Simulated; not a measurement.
### Question
Pt (fcc (Cu type), space group No. 225) is relaxed with the unnamed program at the PBEsol level (PAW). What lattice parameters of the conventional cell result?

### Answer
a = 3.918 Å.

Measured, for comparison: a (Å) 3.913 [static lattice; 0 K; as given in Daniel Mejia-Rodriguez, S. B. Trickey, Physical review. B. (2018), arXiv:1807.09216] against 3.918. The calculation is for a static lattice.

Space group Fm-3m (fcc (Cu type)). Symmetry was held in the PBEsol relaxation. No spin polarisation was allowed. Spin–orbit coupling is left out wherever it is not named.

Potentials: the later of the program's two PAW sets.
